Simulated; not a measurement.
According to PBEsol (plane waves, PAW), ZnTe in the zinc blende structure (F-43m) relaxes to a = 6.066 Å. Te has 4 nearest neighbours from 2.63 Å (tetrahedral); Zn has 4 nearest neighbours from 2.63 Å (tetrahedral). Against the elements it lies at -0.40 eV/atom, with no fitted shifts.

It is gapped at this level: 1.24 eV (direct). The valence maximum lies at Γ and the conduction minimum at Γ. HSE06 on the same cell gives 2.37 eV. Gap from PBEsol with spin–orbit coupling: 0.96 eV. Electrons at the band edge weigh 0.083 mₑ (isotropic).

An equation-of-state fit gives a bulk modulus of 50.3 GPa. The relaxed-ion elastic constants in GPa are C11 = 71.3, C12 = 39.9, C44 = 32.3. The elastic constants imply a Debye temperature near 225 K. Perturbation theory gives ε∞ = 9.07. Born charges are Te -1.97, Zn +1.97 e.

Measured, for comparison: gap (eV) 2.43 [direct; static lattice; as given in Anna Miglio, Véronique Brousseau-Couture, Emile Godbout et al., npj Computational Materials (2020), arXiv:2011.12765] against 1.24 (0.96 with spin–orbit coupling); HSE06 2.37; a (Å) 6.104 [room temperature; as given in Martin Albrecht, Beate Paulus, Hermann Stoll, Physical review. B, Condensed matter (1997), arXiv:cond-mat/9706128] against 6.066; B₀ (GPa) 51.0 [room temperature; as given in Determination of phase transition pressures of ZnTe under quasihydrostatic conditions, doi 10.1007/BF00998350 (1994)] against 50.3. The calculation is for a static lattice.

The cell was relaxed with PBEsol under the symmetry of its start. The references are the lowest solids computed at this level, not always the standard phases. Scalar-relativistic: spin–orbit coupling is off unless named, which matters more the heavier the elements.

Potentials: the later of the program's two PAW sets.
